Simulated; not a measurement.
# UHF/STO-3G run of NH (imidogen)

What is the vertical electron affinity of NH (imidogen) at UHF/STO-3G? 

Program for the calculation: unnamed code.

44 further runs of the same task are left out: 44 set aside as unsound or not needed.

**Experimental background.**

Q: What is the bond length?
A: The isotope-independent Born–Oppenheimer equilibrium distance is 103.606721 ± 0.000013 pm, derived from a Dunham analysis of rotational and ro-vibrational data for NH, ¹⁵NH, ND and ¹⁵ND [1].

Q: What are the rotational constants of ¹⁵ND?
A: Millimetre and submillimetre-wave spectroscopy of a discharge in ¹⁵N₂, D₂ and argon, in a cell cooled by liquid nitrogen, gives B₀ = 261083.4809 ± 0.0096 MHz and B₁ = 253597.797 ± 0.024 MHz, with 1σ statistical errors [1]. Zero-point motion places B₀ about 1.4 % below the equilibrium constant, as half the step from B₀ to B₁ shows.

Q: How large is the spin-spin splitting?
A: For ¹⁵ND in v = 0, the same spectra give the electron spin-spin parameter λ₀ = 27544.852 ± 0.022 MHz [1]; the zero-field splitting D is 2λ.

Q: What are the hyperfine constants?
A: In v = 0 of ¹⁵ND, the Fermi contact constants b_F are −26.519 ± 0.020 MHz for ¹⁵N and −10.062 ± 0.021 MHz for D, and the dipolar constants c are 95.154 ± 0.056 MHz and 14.236 ± 0.078 MHz [1]. The deuterium quadrupole coupling eQq is 0.271 ± 0.093 MHz [1], so its 1σ error is about a third of the value.

Q: Where does NH emit?
A: A peak at 336.0 nm in the optical emission of an Ar/H₂/N₂ hollow cathode discharge is attributed, with reference to earlier work, to the A ³Π–X ³Σ⁻ band [2]. It is the position of an emission band, not a vertical excitation energy.

Sources

[1] "The rotational spectrum of $^{15}$ND. Isotopic-independent Dunham-type analysis of the imidogen radical" (2018, arXiv:1811.02370)
[2] "Generation of Ammonia in a Pulsed Hollow Cathode Discharge Operated in an Ar/H2/N2 Gas Mixture Detected by Fourier Transform Infrared" (2024, doi:10.1021/acssuschemeng.4c08054)

This is context; the session makes no direct comparison.

### 1 The molecule

NH: 2 atoms, total charge 0, spin state triplet. As SMILES, `[NH]`. Geometry: the measured bond length.

Bond lengths: N1–H2 1.036 Å.

### 2 The energy at UHF/STO-3G

molecule.yaml

```yaml
crystal:
  periodic: [false, false, false]
  atoms:
    - {symbol: "N", position_ang: [0.000000, 0.000000, 0.000000]}
    - {symbol: H, position_ang: [0.000000, 0.000000, 1.036210]}
basis:
  gaussian:
    orbitals: STO-3G
magnetization:
  spin_polarized: true
  initial_magnetization: 2
hamiltonian:
  xc: hf
accuracy: high
output: {orbitals: {seedname: orbitals}}
```

Launch:

```
$ dft run molecule.yaml --threads 1 --pin off --max-ram 3480MiB --events-out events.jsonl --progress --plain --runs-dir runs
```

Log:

```text
Warning: RAYON_NUM_THREADS=1 ignored (pool sized by the plan → 1); use --threads N
Functional definition: HF
  name "HF"
  exchange = exact_x
  correlation = 0
77 factors; integrals over basis functions are off by at most 1.1e-8 eV
mean field evaluation 1: about -1476.4278 eV, gradient 3.7e0 eV
mean field evaluation 2: about -1476.4347 eV, gradient 3.7e0 eV
mean field evaluation 4: about -1476.5401 eV, gradient 3.2e-1 eV
mean field evaluation 8: about -1476.5414 eV, gradient 2.1e-7 eV
mean field -1476.54142574 eV, -54.2618965604 hartree, gradient 2.4e-8 eV, S^2 2.011802; 0 other end points of the search recorded, 0 dependent functions left out
reference -1476.54142574 eV, -54.2618965604 hartree; 5, 3 occupied and 1, 3 virtual orbitals, 77 factors
Total energy: -1476.54142574 eV, -54.2618965604 hartree
```

Run time: 0.04 s. Hardware: 1 thread of Arm Neoverse V1, shared host.

### 3 The doublet anion, same level

run.yaml

```yaml
crystal:
  periodic: [false, false, false]
  atoms:
    - symbol: N
      position_ang: [0.000000, 0.000000, 0.000000]
    - symbol: H
      position_ang: [0.000000, 0.000000, 1.036210]
basis:
  gaussian:
    orbitals: STO-3G
total_charge: -1
magnetization:
  spin_polarized: true
  initial_magnetization: 1
hamiltonian:
  xc: hf
accuracy: high
output: {orbitals: {seedname: orbitals}}
```

Launch:

```
$ dft run run.yaml --threads 1 --pin off --max-ram 3480MiB --events-out events.jsonl --progress --plain --runs-dir runs
```

Log:

```text
Warning: RAYON_NUM_THREADS=1 ignored (pool sized by the plan → 1); use --threads N
[... 4 set-up lines as earlier in the session ...]
77 factors; integrals over basis functions are off by at most 1.1e-8 eV
mean field evaluation 1: about -1467.8316 eV, gradient 6.8e0 eV
mean field evaluation 2: about -1467.8497 eV, gradient 6.8e0 eV
mean field evaluation 4: about -1468.2160 eV, gradient 1.6e-1 eV
mean field evaluation 8: about -1468.2159 eV, gradient 1.3e-5 eV
mean field -1468.21585084 eV, -53.9559373259 hartree, gradient 1.9e-8 eV, S^2 0.752507; 0 other end points of the search recorded, 0 dependent functions left out
reference -1468.21585084 eV, -53.9559373259 hartree; 5, 4 occupied and 1, 2 virtual orbitals, 77 factors
Total energy: -1468.21585084 eV, -53.9559373259 hartree
```

Wall time 0.04 s (1 thread of Arm Neoverse V1, shared host).

### 4 Results

At UHF/STO-3G:

| quantity | value |
| --- | --- |
| triplet NH: total energy | -54.26190 Eh |
| triplet NH: HOMO energy (highest over α and β) | -11.26 eV |
| triplet NH: LUMO energy (lowest over α and β) | 9.30 eV |
| triplet NH: ⟨S²⟩ | 2.012 |
| doublet anion: total energy | -53.95594 Eh |
| doublet anion: HOMO energy (highest over α and β) | 7.36 eV |
| doublet anion: LUMO energy (lowest over α and β) | 24.76 eV |
| doublet anion: ⟨S²⟩ | 0.753 |
| vertical electron affinity (to the doublet anion) | -8.326 eV |

The anion lies 8.33 eV (192 kcal/mol) above the neutral: the electron isn't bound at this level, and such a value depends on the basis. Without diffuse functions anions come out too high. Hartree–Fock misses the correlation that binds many anions. In a minimal basis such a difference can be off by several eV, whatever the method. The HOMO (doublet anion) lies at positive energy, 7.36 eV: the electron is unbound at this level or held by a compact basis; values depend on the basis.
